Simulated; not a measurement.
Reaction: Si2H6 (SMILES [SiH3][SiH3]) → 2 SiH3 (SMILES [SiH3], doublet) (the Si-Si bond breaks)
Each species at its own B3LYP-D3(BJ)/def2-TZVP minimum.

Total energies in hartree. Radicals and triplets start from unrestricted determinants; spin-orbit coupling is neglected. Cores are frozen in correlated methods. No relativity.

```csv
species,HF/cc-pV(T+d)Z,CCSD(T)/cc-pV(T+d)Z,HF/cc-pV(Q+d)Z,CCSD(T)/cc-pV(Q+d)Z,CCSD(T)/cc-pV(D+d)Z,CCSDT(Q)/cc-pV(D+d)Z
1: Si2H6 (SMILES [SiH3][SiH3]),-581.37602,-581.69968,-581.38319,-581.72298,-581.62335,-581.62479
"2: SiH3 (SMILES [SiH3], doublet)",-290.64257,-290.78856,-290.64619,-290.79897,-290.75358,-290.75426
```

Problem. Work out the bond dissociation energy (enthalpy at 298 K, B3LYP-D3(BJ) rigid-rotor harmonic-oscillator terms) in kJ/mol: take Hartree-Fock from cc-pV(Q+d)Z, extrapolate the CCSD(T) correlation energy as X^-3 (X = 3, 4), and add CCSDT(Q) - CCSD(T) in cc-pV(D+d)Z. The further terms named in the bracket sum to -0.00462 hartree. 1 hartree = 2625.5 kJ/mol.

Solution. 
Species 1: correlation (64·(-0.33979) - 27·(-0.32366))/37 = -0.35156; step -0.00144; E1 = -581.38319 + (-0.35156) + (-0.00144) = -581.73619
Species 2: correlation (64·(-0.15278) - 27·(-0.14599))/37 = -0.15773; step -0.00068; E2 = -290.64619 + (-0.15773) + (-0.00068) = -290.80460
-1·E1 +2·E2 -0.00462 = 0.12237 hartree = 321.3 kJ/mol. From measured enthalpies of formation at 298 K: 76.7 kcal/mol (G2/97 table in ASE (Curtiss et al.)). The calculations leave out spin-orbit terms. The composite differs from it by +0.4 kJ/mol; core, relativistic and spin-orbit terms are not in it.
